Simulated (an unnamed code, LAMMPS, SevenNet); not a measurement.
**Ladder of methods for the bulk modulus of hcp Sc**

Reference value: 55.6 GPa (measured, zero-point energy and finite temperature contributions removed, our sources range from 44.5 to 55.6; as tabulated in doi:10.1021/acs.jctc.3c00612).

What do Lennard-Jones uff-vdw, SevenNet-0, LDA, BLYP, PBE, PBEsol, revPBE, RPBE, PBE-D3(BJ), PBE-D4, r²SCAN give, and how far is each from the reference?


```
level (code)                    value (GPa)  cell (Å³/atom)  error (%)
------------------------------  -----------  --------------  ---------
Lennard-Jones uff-vdw (LAMMPS)         0.39           23.22        -99
SevenNet-0                             52.4           24.64       -5.8
LDA (unnamed code)                           61.6           22.53      +10.8
BLYP (unnamed code)                          51.9           24.99       -6.7
PBE (unnamed code)                           54.2           24.65       -2.5
PBEsol (unnamed code)                        57.2           23.65       +2.9
revPBE (unnamed code)                        51.4           25.36       -7.6
RPBE (unnamed code)                          50.5           25.61       -9.2
PBE-D3(BJ) (unnamed code)                    57.5           23.47       +3.4
PBE-D4 (unnamed code)                        56.4           23.89       +1.4
r²SCAN (unnamed code)                        54.9           24.93       -1.3
```

Leaving aside Lennard-Jones uff-vdw (doubt noted below): The levels aren't ranked against this reference (sources at odds).

The crystal itself was run without spin with LDA, BLYP, PBE, PBEsol, revPBE, RPBE, PBE-D3(BJ), PBE-D4, r²SCAN; a magnetic state was not tried in these runs. Lennard-Jones uff-vdw: this is a force field's van der Waals term alone, without bonds or charges. Each level is taken at its own relaxed cell. Cutoffs differ between the levels. The unnamed code's density-functional and Hartree–Fock values are scalar-relativistic unless marked +SOC, with PAW data made under PBE.

Machine-learned potentials (SevenNet-0) are trained on DFT data: a solid inside that data is no test of them.

Differences are worked out from the printed values.

The unnamed code is an electronic-structure program.
